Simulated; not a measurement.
# SiN+ (quintet): inputs that go wrong

3 inputs are run for SiN+ (quintet) as typed; the log has to tell whether the result can be used and what must change.

Program: an electronic-structure code, Gaussian basis. Level of theory: the settings change from run to run. These are calculated values, not measurements.

10 further runs of the same task are left out: 2 that didn't finish, 8 set aside as unsound or not needed. Runs told in other sessions of the task aren't counted.

**1. What is computed**

The geometry is a PBE0/def2-TZVP stationary point (not a proven minimum) of the parent state, kept for this charge and spin.

2 atoms, charge 1, spin multiplicity 5.

Atoms are counted from 1 here; the program's logs count them from 0.

Bond lengths: Si1–N2 1.785 Å.

**2. Try 1**

Input file in.yaml:

```yaml
crystal:
  periodic: [false, false, false]
  atoms:
    - {symbol: Si, position_ang: [0.000000, 0.000000, 0.000000]}
    - {symbol: N, position_ang: [0.000000, 0.000000, 1.785400]}
basis:
  gaussian: {orbitals: 6-31G}
total_charge: 1
magnetization: {spin_polarized: false, initial_magnetization: 4}
correlation: {active_space: {window: {electrons: 6, orbitals: 6}, places: [1, 2]}}
```

Command:

```
$ dft run in.yaml --threads 1 --pin off --events-out ev --progress --plain --max-ram 2393MiB
```

The program printed:

```text
Error: invalid value for `correlation.active_space`: name one of window, places and ras
```

Run time: 0.03 s. Hardware: 1 thread of Arm Neoverse V2, shared host.

Diagnosis: The run was refused. The active space is defined twice. To mend it, keep one definition.

**3. Try 2**

Input file in.yaml:

```yaml
crystal:
  periodic: [false, false, false]
  atoms:
    - {symbol: Si, position_ang: [0.050000, 0.000000, 1.835400]}
    - {symbol: N, position_ang: [0.000000, 0.000000, 1.785400]}
basis:
  gaussian: {orbitals: 6-31G, fitting: {mean_field: def2-universal-jkfit}}
total_charge: 1
magnetization: {spin_polarized: false, initial_magnetization: 4}
correlation: {method: bccd_t, electrons: outside_noble_gas}
```

Same command.

The program printed:

```text
Functional definition: HF
  name "HF"
  cite "Fock, Z. Phys. 61, 126 (1930) doi:10.1007/BF01340294"
  parent pbe
  exchange = exact_x
  correlation = 0
205 factors; integrals over basis functions are off by at most 5.3e-3 eV
mean field evaluation 1: about 3925.7352 eV, gradient 1.2e2 eV
mean field evaluation 2: about 3920.7333 eV, gradient 8.3e0 eV
mean field evaluation 4: about 3920.6144 eV, gradient 1.1e-1 eV
mean field evaluation 8: about 3920.5191 eV, gradient 6.2e-1 eV
mean field evaluation 16: about 3920.5603 eV, gradient 1.2e0 eV
mean field evaluation 32: about 3920.6143 eV, gradient 2.3e-6 eV
mean field evaluation 64: about 3920.6145 eV, gradient 1.7e-1 eV
mean field evaluation 96: about 3921.8110 eV, gradient 4.3e-4 eV
mean field evaluation 128: about 3920.6143 eV, gradient 9.8e-4 eV
mean field evaluation 160: about 3920.0496 eV, gradient 3.2e-4 eV
mean field evaluation 192: about 3922.6373 eV, gradient 8.4e-4 eV
mean field 3920.04964593 eV, 144.0591673827 hartree, gradient 1.6e-6 eV, S^2 6.000000; 12 other end points of the search recorded, 0 dependent functions left out
determinant 3920.04964593 eV, 144.0591673827 hartree, with singles and doubles 3919.73270366 eV, 144.0475199693 hartree
determinant 3920.61430164 eV, 144.0799180974 hartree, with singles and doubles 3920.29647536 eV, 144.0682381969 hartree
determinant 3921.81101031 eV, 144.1238963300 hartree, with singles and doubles 3921.45977591 eV, 144.1109887039 hartree
determinant 3922.63729223 eV, 144.1542616305 hartree, with singles and doubles 3922.31902524 eV, 144.1425655341 hartree
6 core orbitals not correlated: weight in the atoms' cores, before any rotation towards them, 0.642 or more for the frozen orbitals, at most 0.116 for the correlated occupied ones
reference 3920.04964593 eV, 144.0591673827 hartree; 6, 2 occupied and 10, 14 virtual orbitals, 205 factors
second order -0.26564424 eV of doubles, -0.00441148 eV of singles
cycle   1  -0.31693864 eV  change    3.6e-6 eV  update   1.1e-4
cycle   2  -0.31693549 eV  change    3.1e-6 eV  update   3.2e-5
cycle   3  -0.31693575 eV  change   -2.7e-7 eV  update   6.1e-6
perturbative correction -0.00074591 eV, -0.0000274117 hartree
Total energy: 3919.73196426 eV, 144.0474927968 hartree
```

It took 0.63 s on 1 thread of Arm Neoverse V2, shared host.

**Diagnosis.** The run converged, which proves nothing about the input. One atom lies on top of another. The shortest distance is 0.07 Å, against 1.79 Å in the geometry of step 1. Its energy belongs to another geometry. Cure: restore its position.

**4. Try 3**

Input file in.yaml:

```yaml
crystal:
  periodic: [false, false, false]
  atoms:
    - {symbol: Si, position_ang: [0.000000, 0.000000, 0.000000]}
    - {symbol: N, position_ang: [0.000000, 0.000000, 1.785400]}
basis:
  gaussian: {orbitals: def2-mTZVP}
total_charge: 1
magnetization: {spin_polarized: false, initial_magnetization: 4}
correlation: {active_space: {window: {electrons: 6, orbitals: 6}, states: [{multiplicity: 5, irrep: Sigma, weights: [1]}]}}
accuracy: high
```

The command is unchanged.

The program printed:

```text
Functional definition: HF
  name "HF"
  cite "Fock, Z. Phys. 61, 126 (1930) doi:10.1007/BF01340294"
  parent pbe
  exchange = exact_x
  correlation = 0
633 factors; integrals over basis functions are off by at most 4.0e-9 eV
mean field evaluation 1: about -9329.4910 eV, gradient 1.9e1 eV
mean field evaluation 2: about -9329.4968 eV, gradient 1.9e1 eV
mean field evaluation 4: about -9331.0861 eV, gradient 2.9e0 eV
mean field evaluation 8: about -9331.2363 eV, gradient 7.8e-1 eV
mean field evaluation 16: about -9331.2886 eV, gradient 3.2e-6 eV
mean field evaluation 32: about -9331.2961 eV, gradient 8.3e-3 eV
mean field evaluation 64: about -9329.9435 eV, gradient 1.5e1 eV
mean field -9331.28863207 eV, -342.9185322538 hartree, gradient 1.2e-8 eV, S^2 6.000000; 6 other end points of the search recorded, 0 dependent functions left out
reference -9331.28863207 eV, -342.9185322538 hartree; 12, 8 occupied and 29, 33 virtual orbitals, 633 factors
Error: the irrep Sigma is not accepted for these orbitals, which take A1, B1, B2, A2, or 1 to 4
```

Wall time 0.57 s (1 thread of Arm Neoverse V2, shared host).

**Diagnosis.** The run stopped with an error. The symmetry label isn't among those of the (sub)group in which the program labels its orbitals. Cure: name an irrep that the log lists.

**5. How the runs ended**

| try | level | ended | cause | time |
| --- | --- | --- | --- | --- |
| 1 | CASSCF(6,6)/6-31G | refused | the active space is defined twice | 0.03 s |
| 2 | BCCD(T) on ROHF/6-31G | converged | one atom lies on top of another | 0.63 s |
| 3 | CASSCF(6,6)/def2-mTZVP | stopped by an error | the symmetry label isn't among those of the (sub)group in which the program labels its orbitals | 0.57 s |

1 refused, 1 converged, 1 stopped by an error. The input that converges on a wrong geometry or spin is the dangerous one: no error points at it, so geometry and ⟨S²⟩ have to be checked.
